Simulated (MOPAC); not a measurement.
Input for MOPAC: PM3 on CH6O (a complex).

```
PM3 1SCF PRECISE CHARGE=0 THREADS=1
CH6O

O     -0.11786299 1     0.47640882 1    -0.54995789 1
H      0.71182321 1     0.02537940 1    -0.36267374 1
H     -0.44368479 1     0.75882887 1     0.31090722 1
C     -0.01156327 1    -0.11300561 1     2.89011550 1
H      0.99656198 1     0.20099050 1     2.62119214 1
H     -0.67512044 1     0.75185024 1     2.89035600 1
H     -0.37225496 1    -0.85410555 1     2.17801605 1
H      0.00284445 1    -0.54893085 1     3.88768074 1
```

Output:

```
*******************************************************************************
 **                                                                           **
 **                              MOPAC v23.2.5                                **
 **                                                                           **
 *******************************************************************************
 ** MOPAC's Digital Object Identifier: https://doi.org/10.5281/zenodo.6511958 **
 **                                                                           **
 ** Please cite the open-source release paper for use of this MOPAC version:  **
 ** J. E. Moussa and J. J. P. Stewart (2026)                                  **
 ** MOPAC: An open-source semiempirical molecular orbital program             **
 ** J. Open Source Softw., 11(119), 8025, https://doi.org/10.21105/joss.08025 **
 *******************************************************************************

                              PM3 CALCULATION RESULTS

 *******************************************************************************
 *  PM3        - The PM3 Hamiltonian to be used
 *
 *
 *
 *                 CHARGE ON SYSTEM = 0
 *
 *
 *
 *  PRECISE    - TIGHTER CRITERIA TO BE USED
 *  1SCF       - DO 1 SCF AND THEN STOP
 *  THREADS=1  - MULTI-THREADING NOT USED
 *  T=         - A TIME OF 172800.0 SECONDS REQUESTED
 *  DUMP=N     - RESTART FILE WRITTEN EVERY 7200.0 SECONDS REQUESTED
 *******************************************************************************
PM3 1SCF PRECISE CHARGE=0 THREADS=1
 CH6O

   ATOM   CHEMICAL          X               Y               Z
  NUMBER   SYMBOL      (ANGSTROMS)     (ANGSTROMS)     (ANGSTROMS)

     1       O         -0.11786299  *   0.47640882  *  -0.54995789  *
     2       H          0.71182321  *   0.02537940  *  -0.36267374  *
     3       H         -0.44368479  *   0.75882887  *   0.31090722  *
     4       C         -0.01156327  *  -0.11300561  *   2.89011550  *
     5       H          0.99656198  *   0.20099050  *   2.62119214  *
     6       H         -0.67512044  *   0.75185024  *   2.89035600  *
     7       H         -0.37225496  *  -0.85410555  *   2.17801605  *
     8       H          0.00284445  *  -0.54893085  *   3.88768074  *



          CARTESIAN COORDINATES

    NO.       ATOM           X           Y           Z

     1         O         -0.1179      0.4764     -0.5500
     2         H          0.7118      0.0254     -0.3627
     3         H         -0.4437      0.7588      0.3109
     4         C         -0.0116     -0.1130      2.8901
     5         H          0.9966      0.2010      2.6212
     6         H         -0.6751      0.7519      2.8904
     7         H         -0.3723     -0.8541      2.1780
     8         H          0.0028     -0.5489      3.8877

  H: (PM3): J. J. P. STEWART, J. COMP. CHEM. 10, 209 (1989).
  C: (PM3): J. J. P. STEWART, J. COMP. CHEM. 10, 209 (1989).
  O: (PM3): J. J. P. STEWART, J. COMP. CHEM. 10, 209 (1989).

           Empirical Formula: C H6 O  =     8 atoms



      MOLECULAR POINT GROUP   :   C1


      RHF CALCULATION, NO. OF DOUBLY OCCUPIED LEVELS = 8


 -------------------------------------------------------------------------------
 PM3 1SCF PRECISE CHARGE=0 THREADS=1
 CH6O



     1SCF WAS SPECIFIED, SO BFGS WAS NOT USED
     SCF FIELD WAS ACHIEVED


                              PM3 CALCULATION
                                                       MOPAC v23.2.5 Linux




          FINAL HEAT OF FORMATION =        -67.30003 KCAL/MOL =    -281.58331 KJ/MOL


          COSMO AREA              =         88.20 SQUARE ANGSTROMS
          COSMO VOLUME            =         65.70 CUBIC ANGSTROMS

          IONIZATION POTENTIAL    =         12.287713 EV
          HOMO LUMO ENERGIES (EV) =        -12.288  3.762
          NO. OF FILLED LEVELS    =          8
          MOLECULAR WEIGHT        =         34.0578         POINT GROUP:  C1

          MOLECULAR DIMENSIONS (Angstroms)

            Atom       Atom       Distance
            H     8    O     1     4.55615
            H     2    H     6     2.05511
            H     7    H     5     1.75983


          SCF CALCULATIONS        =          1





   ATOM   CHEMICAL          X               Y               Z
  NUMBER   SYMBOL      (ANGSTROMS)     (ANGSTROMS)     (ANGSTROMS)

     1       O         -0.11786299  *   0.47640882  *  -0.54995789  *
     2       H          0.71182321  *   0.02537940  *  -0.36267374  *
     3       H         -0.44368479  *   0.75882887  *   0.31090722  *
     4       C         -0.01156327  *  -0.11300561  *   2.89011550  *
     5       H          0.99656198  *   0.20099050  *   2.62119214  *
     6       H         -0.67512044  *   0.75185024  *   2.89035600  *
     7       H         -0.37225496  *  -0.85410555  *   2.17801605  *
     8       H          0.00284445  *  -0.54893085  *   3.88768074  *

                             CARTESIAN COORDINATES

   1    O       -0.117862990     0.476408820    -0.549957890
   2    H        0.711823210     0.025379400    -0.362673740
   3    H       -0.443684790     0.758828870     0.310907220
   4    C       -0.011563270    -0.113005610     2.890115500
   5    H        0.996561980     0.200990500     2.621192140
   6    H       -0.675120440     0.751850240     2.890356000
   7    H       -0.372254960    -0.854105550     2.178016050
   8    H        0.002844450    -0.548930850     3.887680740


           Empirical Formula: C H6 O  =     8 atoms



      MOLECULAR POINT GROUP   :   C1


                  EIGENVALUES
 -36.69370 -30.16802 -17.35732 -14.76448 -14.02071 -13.98355 -13.77916 -12.28771
   3.76219   4.15124   4.21475   4.23304   4.27535   5.18414


              NET ATOMIC CHARGES AND DIPOLE CONTRIBUTIONS

  ATOM NO.   TYPE          CHARGE      No. of ELECS.   s-Pop       p-Pop
    1          O          -0.358087        6.3581     1.77399     4.58409
    2          H           0.176191        0.8238     0.82381
    3          H           0.179039        0.8210     0.82096
    4          C          -0.117532        4.1175     1.11325     3.00428
    5          H           0.026327        0.9737     0.97367
    6          H           0.029518        0.9705     0.97048
    7          H           0.030104        0.9699     0.96990
    8          H           0.034439        0.9656     0.96556
 DIPOLE           X         Y         Z       TOTAL
 POINT-CHG.     0.407    -0.164     0.974     1.068
 HYBRID         0.333    -0.109     0.691     0.775
 SUM            0.740    -0.273     1.666     1.843


          ATOMIC ORBITAL ELECTRON POPULATIONS

     Atom    s        px        py        pz
    1  O   1.77399   1.42110   1.79922   1.36378
    2  H   0.82381
    3  H   0.82096
    4  C   1.11325   0.99619   0.99999   1.00809
    5  H   0.97367
    6  H   0.97048
    7  H   0.96990
    8  H   0.96556

 **********************
 *                    *
 * JOB ENDED NORMALLY *
 *                    *
 **********************




 == MOPAC DONE ==
```

The run finished.

Cost: roughly 0.020 core-seconds.
